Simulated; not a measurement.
# SiCF (doublet): PBE, r2SCAN, PBE0, B3LYP, r2SCANh over vertical spin and charge gaps and displaced geometries, cc-pVDZ

Aim: run SiCF (doublet) with these functionals over vertical spin and charge gaps and displaced geometries, and hold them against the top wave-function level at the same points.

The runs use an electronic-structure code, Gaussian basis; cc-pVDZ, all electrons in the functionals.

Plan: PBE, r2SCAN, PBE0, B3LYP, r2SCANh, at charge 0, doublet; charge 0, quartet; charge 1, singlet; charge 1, triplet; displaced geometry v1; displaced geometry v2 (not every functional at every point).

28 further runs of the same task are left out: 8 for a known fault of the program, 11 that didn't finish, 9 set aside as unsound or not needed.

### Step 1. The geometry

The geometry is a PBE0/def2-TZVP stationary point (not a proven minimum).

3 atoms, charge 0, spin multiplicity 2.

Atoms are counted from 1 here; the program's logs count them from 0.

Bond lengths: C1–Si2 1.730 Å, Si2–F3 1.588 Å. Angles: C1–Si2–F3 180.0°.

Coordinates:

```
C     0.00000    0.00000    1.68280
Si    0.00000    0.00000   -0.04740
F     0.00000    0.00000   -1.63540
```

No dispersion term is added. B3LYP takes the VWN-RPA correlation.

The geometry shown and the zero of energy belong to the point charge 0, doublet. The yardstick, UCCSD(T), and other wave-function levels (R restricted, U unrestricted, valence and pair active spaces) come from earlier runs.

### Step 2. PBE, charge 0, doublet

The input, in.yaml:

```yaml
crystal:
  periodic: [false, false, false]
  atoms:
    - {symbol: C, position_ang: [0.000000, 0.000000, 1.682800]}
    - {symbol: Si, position_ang: [0.000000, 0.000000, -0.047400]}
    - {symbol: F, position_ang: [0.000000, 0.000000, -1.635400]}
basis:
  gaussian: {orbitals: cc-pVDZ}
magnetization: {spin_polarized: true, initial_magnetization: 1}
hamiltonian: {xc: {name: PBE}}
output: {orbitals: {seedname: orbitals}}
```

On the command line:

```sh
$ dft run in.yaml --threads 1 --pin off --events-out ev --progress --plain --max-ram 2393MiB
```

Standard output, cut to the lines that bear on the results:

```text
Functional definition: PBE
  name "PBE"
  cite "Perdew, Burke & Ernzerhof, Phys. Rev. Lett. 77, 3865 (1996) doi:10.1103/PhysRevLett.77.3865"
  parent pbe
[...]
554 factors; their error is unknown
[...]
mean field -11618.29460621 eV, -426.9644516152 hartree, gradient 6.4e-6 eV, S^2 0.753186; 2 other end points of the search recorded, 0 dependent functions left out
reference -11618.29463060 eV, -426.9644525117 hartree; 15, 14 occupied and 31, 32 virtual orbitals, 554 factors
Total energy: -11618.29463060 eV, -426.9644525117 hartree
```

Wall time 1.3 s (1 thread of Arm Neoverse V2, shared host).

From the report: ⟨S²⟩ of the determinant 0.753 (pure doublet: 0.75).

### Step 3. PBE, charge 0, quartet

in.yaml, as its differences from that of step 2:

```diff
@@ -8,3 +8,3 @@
   gaussian: {orbitals: cc-pVDZ}
-magnetization: {spin_polarized: true, initial_magnetization: 1}
+magnetization: {spin_polarized: true, initial_magnetization: 3}
 hamiltonian: {xc: {name: PBE}}
```

Launched as before.

Standard output, cut to the lines that bear on the results:

```text
Functional definition: PBE
  name "PBE"
  cite "Perdew, Burke & Ernzerhof, Phys. Rev. Lett. 77, 3865 (1996) doi:10.1103/PhysRevLett.77.3865"
  parent pbe
[...]
554 factors; their error is unknown
[...]
mean field -11616.96770465 eV, -426.9156888825 hartree, gradient 1.5e-5 eV, S^2 3.752922; 5 other end points of the search recorded, 0 dependent functions left out
reference -11616.96772810 eV, -426.9156897443 hartree; 16, 13 occupied and 30, 33 virtual orbitals, 554 factors
Total energy: -11616.96772810 eV, -426.9156897443 hartree
```

Run time: 2.3 s. Hardware: 1 thread of Arm Neoverse V2, shared host.

From the report: ⟨S²⟩ of the determinant 3.753 (pure quartet: 3.75).

From charge 0, doublet: +1.327 eV.

### Step 4. PBE, charge 1, singlet

in.yaml, as its differences from that of step 3:

```diff
@@ -8,3 +8,4 @@
   gaussian: {orbitals: cc-pVDZ}
-magnetization: {spin_polarized: true, initial_magnetization: 3}
+total_charge: 1
+magnetization: {spin_polarized: true, initial_magnetization: 0}
 hamiltonian: {xc: {name: PBE}}
```

Launched as before.

Standard output, cut to the lines that bear on the results:

```text
Functional definition: PBE
  name "PBE"
  cite "Perdew, Burke & Ernzerhof, Phys. Rev. Lett. 77, 3865 (1996) doi:10.1103/PhysRevLett.77.3865"
  parent pbe
[...]
554 factors; their error is unknown
[...]
mean field -11608.85844402 eV, -426.6176790508 hartree, gradient 1.4e-5 eV, S^2 1.004067; 10 other end points of the search recorded, 0 dependent functions left out
reference -11608.85847195 eV, -426.6176800773 hartree; 14, 14 occupied and 32, 32 virtual orbitals, 554 factors
Total energy: -11608.85847195 eV, -426.6176800773 hartree
```

Wall time 6 s (1 thread of Arm Neoverse V2, shared host).

From the report: ⟨S²⟩ of the determinant 1.004 (pure singlet: 0.00). The determinant is far from a pure spin state, so its energy mixes those of several spin states (harmless only where they are near-degenerate, as at dissociation).

From charge 0, doublet: +9.436 eV.

### Step 5. PBE, charge 1, triplet

in.yaml, as its differences from that of step 4:

```diff
@@ -9,3 +9,3 @@
 total_charge: 1
-magnetization: {spin_polarized: true, initial_magnetization: 0}
+magnetization: {spin_polarized: true, initial_magnetization: 2}
 hamiltonian: {xc: {name: PBE}}
```

The command is unchanged.

Standard output, cut to the lines that bear on the results:

```text
Functional definition: PBE
  name "PBE"
  cite "Perdew, Burke & Ernzerhof, Phys. Rev. Lett. 77, 3865 (1996) doi:10.1103/PhysRevLett.77.3865"
  parent pbe
[...]
554 factors; their error is unknown
[...]
mean field -11609.16858956 eV, -426.6290766894 hartree, gradient 1.4e-5 eV, S^2 2.004892; 0 other end points of the search recorded, 0 dependent functions left out
reference -11609.16861839 eV, -426.6290777489 hartree; 15, 13 occupied and 31, 33 virtual orbitals, 554 factors
Total energy: -11609.16861839 eV, -426.6290777489 hartree
```

Wall time 0.81 s (1 thread of Arm Neoverse V2, shared host).

From the report: ⟨S²⟩ of the determinant 2.005 (pure triplet: 2.00).

From charge 0, doublet: +9.126 eV.

### Step 6. PBE, displaced geometry v1

The input, in.yaml:

```yaml
crystal:
  periodic: [false, false, false]
  atoms:
    - {symbol: C, position_ang: [-0.015433, -0.009008, 1.704440]}
    - {symbol: Si, position_ang: [-0.016266, -0.025151, -0.036913]}
    - {symbol: F, position_ang: [0.031698, 0.034159, -1.667527]}
basis:
  gaussian: {orbitals: cc-pVDZ}
magnetization: {spin_polarized: true, initial_magnetization: 1}
hamiltonian: {xc: {name: PBE}}
output: {orbitals: {seedname: orbitals}}
```

The command is unchanged.

Standard output, cut to the lines that bear on the results:

```text
Functional definition: PBE
  name "PBE"
  cite "Perdew, Burke & Ernzerhof, Phys. Rev. Lett. 77, 3865 (1996) doi:10.1103/PhysRevLett.77.3865"
  parent pbe
[...]
554 factors; their error is unknown
[...]
mean field -11618.37903600 eV, -426.9675543528 hartree, gradient 1.2e-6 eV, S^2 0.753270; 9 other end points of the search recorded, 0 dependent functions left out
reference -11618.37906045 eV, -426.9675552515 hartree; 15, 14 occupied and 31, 32 virtual orbitals, 554 factors
Total energy: -11618.37906045 eV, -426.9675552515 hartree
```

Run time: 12 s. Hardware: 1 thread of Arm Neoverse V2, shared host.

From the report: ⟨S²⟩ of the determinant 0.753 (pure doublet: 0.75).

From charge 0, doublet: -0.084 eV.

### Step 7. PBE, displaced geometry v2

The input, in.yaml:

```yaml
crystal:
  periodic: [false, false, false]
  atoms:
    - {symbol: C, position_ang: [0.084376, 0.005225, 1.677798]}
    - {symbol: Si, position_ang: [-0.080498, 0.013599, -0.040809]}
    - {symbol: F, position_ang: [-0.003878, -0.018825, -1.636989]}
basis:
  gaussian: {orbitals: cc-pVDZ}
magnetization: {spin_polarized: true, initial_magnetization: 1}
hamiltonian: {xc: {name: PBE}}
output: {orbitals: {seedname: orbitals}}
```

Launched as before.

Standard output, cut to the lines that bear on the results:

```text
Functional definition: PBE
  name "PBE"
  cite "Perdew, Burke & Ernzerhof, Phys. Rev. Lett. 77, 3865 (1996) doi:10.1103/PhysRevLett.77.3865"
  parent pbe
[...]
554 factors; their error is unknown
[...]
mean field -11618.32044837 eV, -426.9654012971 hartree, gradient 4.2e-6 eV, S^2 0.753394; 10 other end points of the search recorded, 0 dependent functions left out
reference -11618.32047321 eV, -426.9654022099 hartree; 15, 14 occupied and 31, 32 virtual orbitals, 554 factors
Total energy: -11618.32047321 eV, -426.9654022099 hartree
```

Run time: 6 s. Hardware: 1 thread of Arm Neoverse V2, shared host.

From the report: ⟨S²⟩ of the determinant 0.753 (pure doublet: 0.75).

From charge 0, doublet: -0.026 eV.

### Step 8. r2SCAN, charge 0, doublet

The input, in.yaml:

```yaml
crystal:
  periodic: [false, false, false]
  atoms:
    - {symbol: C, position_ang: [0.000000, 0.000000, 1.682800]}
    - {symbol: Si, position_ang: [0.000000, 0.000000, -0.047400]}
    - {symbol: F, position_ang: [0.000000, 0.000000, -1.635400]}
basis:
  gaussian: {orbitals: cc-pVDZ}
magnetization: {spin_polarized: true, initial_magnetization: 1}
hamiltonian: {xc: {name: r2SCAN}}
```

Launched as before.

Standard output, cut to the lines that bear on the results:

```text
Functional definition: r2SCAN
  name "r2SCAN"
  cite "Furness, Kaplan, Ning, Perdew & Sun, J. Phys. Chem. Lett. 11, 8208 (2020) doi:10.1021/acs.jpclett.0c02405"
  cite "Furness, Kaplan, Ning, Perdew & Sun, J. Phys. Chem. Lett. 11, 9248 (2020) doi:10.1021/acs.jpclett.0c03077"
  parent r2scan
[...]
554 factors; their error is unknown
[...]
mean field -11623.59515061 eV, -427.1592430293 hartree, gradient 4.9e-6 eV, S^2 0.759325; 6 other end points of the search recorded, 0 dependent functions left out
reference -11623.59515865 eV, -427.1592433246 hartree; 15, 14 occupied and 31, 32 virtual orbitals, 554 factors
Total energy: -11623.59515865 eV, -427.1592433246 hartree
```

It took 6.5 s on 1 thread of Arm Neoverse V2, shared host.

From the report: ⟨S²⟩ of the determinant 0.759 (pure doublet: 0.75).

### Step 9. r2SCAN, charge 0, quartet

in.yaml, as its differences from that of step 8:

```diff
@@ -8,3 +8,3 @@
   gaussian: {orbitals: cc-pVDZ}
-magnetization: {spin_polarized: true, initial_magnetization: 1}
+magnetization: {spin_polarized: true, initial_magnetization: 3}
 hamiltonian: {xc: {name: r2SCAN}}
```

Launched as before.

Standard output, cut to the lines that bear on the results:

```text
Functional definition: r2SCAN
  name "r2SCAN"
  cite "Furness, Kaplan, Ning, Perdew & Sun, J. Phys. Chem. Lett. 11, 8208 (2020) doi:10.1021/acs.jpclett.0c02405"
  cite "Furness, Kaplan, Ning, Perdew & Sun, J. Phys. Chem. Lett. 11, 9248 (2020) doi:10.1021/acs.jpclett.0c03077"
  parent r2scan
[...]
554 factors; their error is unknown
[...]
mean field -11622.35598026 eV, -427.1137043588 hartree, gradient 4.1e-6 eV, S^2 3.755284; 1 other end points of the search recorded, 0 dependent functions left out
reference -11622.35598876 eV, -427.1137046710 hartree; 16, 13 occupied and 30, 33 virtual orbitals, 554 factors
Total energy: -11622.35598876 eV, -427.1137046710 hartree
```

It took 4.8 s on 1 thread of Arm Neoverse V2, shared host.

From the report: ⟨S²⟩ of the determinant 3.755 (pure quartet: 3.75).

From charge 0, doublet: +1.239 eV.

### Step 10. r2SCAN, charge 1, singlet

in.yaml, as its differences from that of step 9:

```diff
@@ -8,3 +8,4 @@
   gaussian: {orbitals: cc-pVDZ}
-magnetization: {spin_polarized: true, initial_magnetization: 3}
+total_charge: 1
+magnetization: {spin_polarized: true, initial_magnetization: 0}
 hamiltonian: {xc: {name: r2SCAN}}
```

The command is unchanged.

Standard output, cut to the lines that bear on the results:

```text
Functional definition: r2SCAN
  name "r2SCAN"
  cite "Furness, Kaplan, Ning, Perdew & Sun, J. Phys. Chem. Lett. 11, 8208 (2020) doi:10.1021/acs.jpclett.0c02405"
  cite "Furness, Kaplan, Ning, Perdew & Sun, J. Phys. Chem. Lett. 11, 9248 (2020) doi:10.1021/acs.jpclett.0c03077"
  parent r2scan
[...]
554 factors; their error is unknown
[...]
mean field -11614.19385201 eV, -426.8137516781 hartree, gradient 6.6e-6 eV, S^2 1.008380; 5 other end points of the search recorded, 0 dependent functions left out
reference -11614.19386058 eV, -426.8137519929 hartree; 14, 14 occupied and 32, 32 virtual orbitals, 554 factors
Total energy: -11614.19386058 eV, -426.8137519929 hartree
```

Run time: 7 s. Hardware: 1 thread of Arm Neoverse V2, shared host.

From the report: ⟨S²⟩ of the determinant 1.008 (pure singlet: 0.00). The determinant is far from a pure spin state, so its energy mixes those of several spin states (harmless only where they are near-degenerate, as at dissociation).

From charge 0, doublet: +9.401 eV.

### Step 11. r2SCAN, charge 1, triplet

in.yaml, as its differences from that of step 10:

```diff
@@ -9,3 +9,3 @@
 total_charge: 1
-magnetization: {spin_polarized: true, initial_magnetization: 0}
+magnetization: {spin_polarized: true, initial_magnetization: 2}
 hamiltonian: {xc: {name: r2SCAN}}
```

Same command.

Standard output, cut to the lines that bear on the results:

```text
Functional definition: r2SCAN
  name "r2SCAN"
  cite "Furness, Kaplan, Ning, Perdew & Sun, J. Phys. Chem. Lett. 11, 8208 (2020) doi:10.1021/acs.jpclett.0c02405"
  cite "Furness, Kaplan, Ning, Perdew & Sun, J. Phys. Chem. Lett. 11, 9248 (2020) doi:10.1021/acs.jpclett.0c03077"
  parent r2scan
[...]
554 factors; their error is unknown
[...]
mean field -11614.44455326 eV, -426.8229647792 hartree, gradient 7.7e-5 eV, S^2 2.017181; 3 other end points of the search recorded, 0 dependent functions left out
reference -11614.44456208 eV, -426.8229651030 hartree; 15, 13 occupied and 31, 33 virtual orbitals, 554 factors
Total energy: -11614.44456208 eV, -426.8229651030 hartree
```

Wall time 3 s (1 thread of Arm Neoverse V2, shared host).

From the report: ⟨S²⟩ of the determinant 2.017 (pure triplet: 2.00).

From charge 0, doublet: +9.151 eV.

### Step 12. r2SCAN, displaced geometry v1

The input, in.yaml:

```yaml
crystal:
  periodic: [false, false, false]
  atoms:
    - {symbol: C, position_ang: [-0.015433, -0.009008, 1.704440]}
    - {symbol: Si, position_ang: [-0.016266, -0.025151, -0.036913]}
    - {symbol: F, position_ang: [0.031698, 0.034159, -1.667527]}
basis:
  gaussian: {orbitals: cc-pVDZ}
magnetization: {spin_polarized: true, initial_magnetization: 1}
hamiltonian: {xc: {name: r2SCAN}}
output: {forces: true}
```

The command is unchanged.

Standard output:

```text
Functional definition: r2SCAN
  name "r2SCAN"
  cite "Furness, Kaplan, Ning, Perdew & Sun, J. Phys. Chem. Lett. 11, 8208 (2020) doi:10.1021/acs.jpclett.0c02405"
  cite "Furness, Kaplan, Ning, Perdew & Sun, J. Phys. Chem. Lett. 11, 9248 (2020) doi:10.1021/acs.jpclett.0c03077"
  parent r2scan
  parameter k0 = 0.174
  parameter k1 = 0.065
  parameter a1 = 4.9479
  exchange = r2scan_x(k0 = k0, k1 = k1, a1 = a1)
  correlation = r2scan_c
554 factors; their error is unknown
mean field evaluation 1: about -11615.4410 eV, gradient 3.7e1 eV
mean field evaluation 2: about -11553.9548 eV, gradient 7.4e1 eV
mean field evaluation 4: about -11623.3297 eV, gradient 9.3e0 eV
mean field evaluation 8: about -11623.6690 eV, gradient 1.6e-1 eV
mean field evaluation 16: about -11623.6534 eV, gradient 5.6e-3 eV
mean field evaluation 32: about -11623.6534 eV, gradient 1.6e-5 eV
mean field evaluation 64: about -11623.6545 eV, gradient 7.3e-3 eV
mean field evaluation 96: about -11623.6534 eV, gradient 2.9e-6 eV
mean field -11623.65465954 eV, -427.1614299419 hartree, gradient 2.5e-10 eV, S^2 0.759254; 7 other end points of the search recorded, 0 dependent functions left out
the calculation of the forces begins
reference -11623.65466755 eV, -427.1614302362 hartree; 15, 14 occupied and 31, 32 virtual orbitals, 554 factors
Total energy: -11623.65466755 eV, -427.1614302362 hartree
Atom 0 at    -0.015433    -0.009008     1.704440 Å, force     0.010027     0.017418     0.246783 eV/Å
Atom 1 at    -0.016266    -0.025151    -0.036913 Å, force    -0.033232    -0.049185     0.182361 eV/Å
Atom 2 at     0.031698     0.034159    -1.667527 Å, force     0.023205     0.031767    -0.429144 eV/Å
Dipole moment:    -0.003026    -0.007930    -0.387515 e Å
```

It took 46 s on 1 thread of Arm Neoverse V2, shared host.

From the report: ⟨S²⟩ of the determinant 0.759 (pure doublet: 0.75).

From charge 0, doublet: -0.060 eV.

(Continued in part 2 of 3.)
